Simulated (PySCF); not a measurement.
PySCF input (BP86/def2-TZVPD):

```python
from pyscf import gto, scf, dft

mol = gto.M(
    atom='''
    C    -0.00000000   -0.00000000   -0.62581252
    N     0.00000000    0.00000000    0.53641073
    ''',
    basis='def2-tzvpd',
    charge=0,
    spin=1,
    symmetry='C2v',
    verbose=4,
)

mf = dft.UKS(mol, xc='bp86').density_fit(auxbasis='def2-universal-jkfit')
mf.grids.level = 3
mf.conv_tol = 1e-9
mf.max_cycle = 100
mf.max_memory = 1500
mf.kernel()
if not mf.converged:
    mf = mf.newton()
    mf.kernel(mf.make_rdm1())
mf.analyze()
```

Output:

```
PySCF version 2.14.0

[INPUT] verbose = 4
[INPUT] num. atoms = 2
[INPUT] num. electrons = 13
[INPUT] charge = 0
[INPUT] spin (= nelec alpha-beta = 2S) = 1
[INPUT] symmetry C2v subgroup None
[INPUT] Mole.unit = angstrom
[INPUT] Symbol           X                Y                Z      unit          X                Y                Z       unit  Magmom
[INPUT]  1 C      0.000000000000   0.000000000000  -0.625812520000 AA    0.000000000000   0.000000000000  -1.182614268124 Bohr   0.0
[INPUT]  2 N      0.000000000000   0.000000000000   0.536410730000 AA    0.000000000000   0.000000000000   1.013669369978 Bohr   0.0

nuclear repulsion = 19.1232130820305
point group symmetry = Coov, use subgroup C2v
symmetry origin: [ 0.00000000e+00  0.00000000e+00 -1.45363543e-09]
symmetry axis x: [1. 0. 0.]
symmetry axis y: [0. 1. 0.]
symmetry axis z: [0. 0. 1.]
num. orbitals of irrep A1 = 34
num. orbitals of irrep A2 = 8
num. orbitals of irrep B1 = 16
num. orbitals of irrep B2 = 16
number of shells = 26
number of NR pGTOs = 104
number of NR cGTOs = 74
basis = def2-tzvpd
ecp = {}

******** <class 'pyscf.df.df_jk.DFSymAdaptedUKS'> ********
method = DFSymAdaptedUKS
initial guess = minao
damping factor = 0
level_shift factor = 0
DIIS = <class 'pyscf.scf.diis.CDIIS'>
diis_start_cycle = 1
diis_space = 8
diis_damp = 0
SCF conv_tol = 1e-09
SCF conv_tol_grad = None
SCF max_cycles = 100
direct_scf = False
number electrons alpha = 7  beta = 6
XC library pyscf.dft.libxc version 7.1.2
    S. Lehtola, C. Steigemann, M. J. T. Oliveira, and M. A. L. Marques,  SoftwareX 7, 1–5 (2018)
XC functionals = bp86
    A. D. Becke,  Phys. Rev. A 38, 3098 (1988)
    J. P. Perdew,  Phys. Rev. B 33, 8822 (1986)
    J. P. Perdew,  Phys. Rev. B 34, 7406–7406 (1986)
radial grids:
    Treutler-Ahlrichs [JCP 102, 346 (1995); DOI:10.1063/1.469408] (M4) radial grids

becke partition: Becke, JCP 88, 2547 (1988); DOI:10.1063/1.454033
pruning grids: <function nwchem_prune>
grids dens level: 3
symmetrized grids: C2v
atomic radii adjust function: <function treutler_atomic_radii_adjust>
small_rho_cutoff = 0
Freeze 0 electrons in irreps []
    13 free electrons in irreps A1 A2 B1 B2
[...]
beta  HOMO (B2) = -0.349938185831261  LUMO (A1) = -0.286352916433479
  HOMO = -0.349938185831  LUMO = -0.286352916433  gap/eV = 1.73024
Extra cycle  E= -92.7515273688196  delta_E= 1.36e-10  |g|= 1.8e-05  |ddm|= 1.14e-05
converged SCF energy = -92.7515273688196  <S^2> = 0.75524648  2S+1 = 2.0052396
**** SCF Summaries ****
Total Energy =                         -92.751527368819609
Nuclear Repulsion Energy =              19.123213082030496
One-electron Energy =                 -162.474631501627641
Two-electron Energy =                   50.599891050777536
Two-electron Coulomb Energy =           62.769724506531404
DFT Exchange-Correlation Energy =      -12.169833455753867
HOMO-LUMO gap [eV] =                     1.730243310768738
Wave-function symmetry = A1
alpha occupancy for each irrep:     A1   A2   B1   B2
                                     5    0    1    1
beta  occupancy for each irrep:     A1   A2   B1   B2
                                     4    0    1    1
**** MO energy ****
alpha MO #1 (A1 #1), energy= -14.0682694451132 occ= 1
alpha MO #2 (A1 #2), energy= -10.01284195369 occ= 1
alpha MO #3 (A1 #3), energy= -0.885415023616261 occ= 1
alpha MO #4 (A1 #4), energy= -0.44896663485676 occ= 1
alpha MO #5 (A1 #5), energy= -0.360559735786758 occ= 1
alpha MO #6 (B1 #1), energy= -0.35846324477644 occ= 1
alpha MO #7 (B2 #1), energy= -0.35846324477644 occ= 1
alpha MO #8 (B1 #2), energy= -0.0569444311165992 occ= 0
alpha MO #9 (B2 #2), energy= -0.056944431116599 occ= 0
alpha MO #10 (A1 #6), energy= 0.0278678608831484 occ= 0
alpha MO #11 (A1 #7), energy= 0.072659983329185 occ= 0
alpha MO #12 (B1 #3), energy= 0.155398490317088 occ= 0
alpha MO #13 (B2 #3), energy= 0.155398490317088 occ= 0
alpha MO #14 (A1 #8), energy= 0.157786469249781 occ= 0
alpha MO #15 (A1 #9), energy= 0.18420127806989 occ= 0
alpha MO #16 (A2 #1), energy= 0.184201281298819 occ= 0
alpha MO #17 (B1 #4), energy= 0.22376896592595 occ= 0
alpha MO #18 (B2 #4), energy= 0.223768965925948 occ= 0
alpha MO #19 (A1 #10), energy= 0.282973432831771 occ= 0
alpha MO #20 (A1 #11), energy= 0.313737827681412 occ= 0
alpha MO #21 (A2 #2), energy= 0.381393615601613 occ= 0
alpha MO #22 (A1 #12), energy= 0.381393627757272 occ= 0
alpha MO #23 (A1 #13), energy= 0.383983165914028 occ= 0
alpha MO #24 (B1 #5), energy= 0.387844108614121 occ= 0
alpha MO #25 (B2 #5), energy= 0.387844108614121 occ= 0
alpha MO #26 (A1 #14), energy= 0.539612761588575 occ= 0
alpha MO #27 (B1 #6), energy= 0.63586622208746 occ= 0
alpha MO #28 (B2 #6), energy= 0.635866222087431 occ= 0
alpha MO #29 (A1 #15), energy= 0.66850871153845 occ= 0
alpha MO #30 (A1 #16), energy= 0.763669217388668 occ= 0
alpha MO #31 (A2 #3), energy= 0.763669219421696 occ= 0
alpha MO #32 (A1 #17), energy= 0.769436718939676 occ= 0
alpha MO #33 (B1 #7), energy= 0.874455637325104 occ= 0
alpha MO #34 (B2 #7), energy= 0.874455637325105 occ= 0
alpha MO #35 (A1 #18), energy= 1.13850615883789 occ= 0
alpha MO #36 (A1 #19), energy= 1.29062179918286 occ= 0
alpha MO #37 (A2 #4), energy= 1.29062189041763 occ= 0
alpha MO #38 (A1 #20), energy= 1.36749833369955 occ= 0
alpha MO #39 (B1 #8), energy= 1.40716770004574 occ= 0
alpha MO #40 (B2 #8), energy= 1.40716770004574 occ= 0
alpha MO #41 (B1 #9), energy= 1.47774777102655 occ= 0
alpha MO #42 (B2 #9), energy= 1.47774777102656 occ= 0
alpha MO #43 (A1 #21), energy= 1.4937782289858 occ= 0
alpha MO #44 (A1 #22), energy= 1.8540010457452 occ= 0
alpha MO #45 (B1 #10), energy= 2.27307508110222 occ= 0
alpha MO #46 (B2 #10), energy= 2.27307508110221 occ= 0
alpha MO #47 (A1 #23), energy= 2.28471229686889 occ= 0
alpha MO #48 (B1 #11), energy= 2.53984644536702 occ= 0
alpha MO #49 (B2 #11), energy= 2.53984644536702 occ= 0
alpha MO #50 (A1 #24), energy= 2.6501471714507 occ= 0
alpha MO #51 (A2 #5), energy= 2.65014732931761 occ= 0
alpha MO #52 (B1 #12), energy= 2.8769045415645 occ= 0
alpha MO #53 (B2 #12), energy= 2.87690454156449 occ= 0
alpha MO #54 (A1 #25), energy= 2.88637159549464 occ= 0
alpha MO #55 (A1 #26), energy= 2.94029666242669 occ= 0
alpha MO #56 (A2 #6), energy= 2.94029690625526 occ= 0
alpha MO #57 (B1 #13), energy= 3.2414040036488 occ= 0
alpha MO #58 (B2 #13), energy= 3.24140400364883 occ= 0
alpha MO #59 (A1 #27), energy= 3.41431917009838 occ= 0
alpha MO #60 (B1 #14), energy= 3.82633757702924 occ= 0
alpha MO #61 (B2 #14), energy= 3.82633757702924 occ= 0
alpha MO #62 (A1 #28), energy= 3.84827065163121 occ= 0
alpha MO #63 (A2 #7), energy= 4.33871167829091 occ= 0
alpha MO #64 (A1 #29), energy= 4.33871179486486 occ= 0
alpha MO #65 (A2 #8), energy= 4.55079178036496 occ= 0
alpha MO #66 (A1 #30), energy= 4.55079681011791 occ= 0
alpha MO #67 (B1 #15), energy= 4.69859837387073 occ= 0
alpha MO #68 (B2 #15), energy= 4.69859837387074 occ= 0
alpha MO #69 (A1 #31), energy= 5.23390935243419 occ= 0
alpha MO #70 (B1 #16), energy= 5.28753586879516 occ= 0
alpha MO #71 (B2 #16), energy= 5.28753586879519 occ= 0
alpha MO #72 (A1 #32), energy= 5.5724522596416 occ= 0
alpha MO #73 (A1 #33), energy= 21.7394600418312 occ= 0
alpha MO #74 (A1 #34), energy= 31.7087781957279 occ= 0
beta  MO #1 (A1 #1), energy= -14.0633960283624 occ= 1
beta  MO #2 (A1 #2), energy= -9.99980509196179 occ= 1
beta  MO #3 (A1 #3), energy= -0.868127579595011 occ= 1
beta  MO #4 (A1 #4), energy= -0.402169492714144 occ= 1
beta  MO #5 (B1 #1), energy= -0.349938185831261 occ= 1
beta  MO #6 (B2 #1), energy= -0.349938185831261 occ= 1
beta  MO #7 (A1 #5), energy= -0.286352916433479 occ= 0
beta  MO #8 (B1 #2), energy= -0.0346053126416108 occ= 0
beta  MO #9 (B2 #2), energy= -0.0346053126416111 occ= 0
beta  MO #10 (A1 #6), energy= 0.0368372687580347 occ= 0
beta  MO #11 (A1 #7), energy= 0.0786583663379083 occ= 0
beta  MO #12 (B1 #3), energy= 0.159653332909238 occ= 0
beta  MO #13 (B2 #3), energy= 0.159653332909237 occ= 0
beta  MO #14 (A1 #8), energy= 0.167536942029129 occ= 0
beta  MO #15 (A1 #9), energy= 0.18792198716044 occ= 0
beta  MO #16 (A2 #1), energy= 0.187921987332893 occ= 0
beta  MO #17 (B1 #4), energy= 0.234109050930961 occ= 0
beta  MO #18 (B2 #4), energy= 0.234109050930958 occ= 0
beta  MO #19 (A1 #10), energy= 0.290986760881996 occ= 0
beta  MO #20 (A1 #11), energy= 0.336707440937388 occ= 0
beta  MO #21 (A2 #2), energy= 0.383586465872449 occ= 0
beta  MO #22 (A1 #12), energy= 0.383586477588069 occ= 0
beta  MO #23 (B1 #5), energy= 0.396615360501626 occ= 0
beta  MO #24 (B2 #5), energy= 0.396615360501625 occ= 0
beta  MO #25 (A1 #13), energy= 0.404310868392071 occ= 0
beta  MO #26 (A1 #14), energy= 0.555499592607756 occ= 0
beta  MO #27 (B1 #6), energy= 0.636300818353089 occ= 0
beta  MO #28 (B2 #6), energy= 0.63630081835306 occ= 0
[...]
```
